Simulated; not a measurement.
Species: pyridine, C$_{5}$H$_{5}$N, charge 0, multiplicity 1. SMILES: c1cnccc1
Geometry from a B3LYP-D3(BJ)/def2-TZVP optimisation:
```xyz
11

N     -0.0083    -0.0086     1.4115
C      0.0081     0.0084    -1.3785
C     -0.0095     1.1349     0.7265
C      0.0010    -1.1436     0.7127
C      0.0094    -1.1892    -0.6767
C     -0.0015     1.1973    -0.6623
H      0.0145     0.0150    -2.4610
H     -0.0171     2.0459     1.3156
H      0.0018    -2.0618     1.2907
H      0.0168    -2.1411    -1.1908
H     -0.0029     2.1554    -1.1648
```
Charge 0, spin multiplicity 1.

Cost and error of B3LYP with the program in habitual basis sets for the enthalpy of formation at 298 K (kcal/mol). Terms: 6-31G* and kin with 6d, 5d where marked; spin-orbit terms left out; open shells spin-unrestricted; 6-311+G** with 5d; LANL2DZ all-electron up to Ne; no dispersion term unless named; non-relativistic. First-principles rows: single points at B3LYP-D3(BJ) geometries, with unscaled harmonic terms from B3LYP/6-31G* at its own minima, enthalpies of formation by atomisation with measured atoms. Costs are core time of energy and forces over that of the cheapest set, on one shared machine, to one figure and rough; under a factor of 2 they don't order.

Measured values: G2/97 table in ASE (Curtiss et al.); they hold spin-orbit and core effects, anharmonicity. 

Value to compare with: 33.6 kcal/mol.

```csv
level,relative cost,enthalpy of formation at 298 K (kcal/mol),error
B3LYP/STO-3G,1×,-102.1,-135.7
B3LYP/3-21G,2×,69.5,35.9
B3LYP/LANL2DZ,2×,93.2,59.6
B3LYP/6-31G,2×,72.3,38.7
B3LYP/def2-SVP,3×,23.5,-10.1
B3LYP/6-31G*,3×,37.8,4.2
B3LYP/cc-pVDZ,3×,52.8,19.2
B3LYP/6-31G**,4×,33.0,-0.6
B3LYP/6-31+G*,5×,49.0,15.4
B3LYP/6-311+G**,5×,46.7,13.1
```

The dearest set gives 13.1 kcal/mol. A small set can land close by cancelling terms.
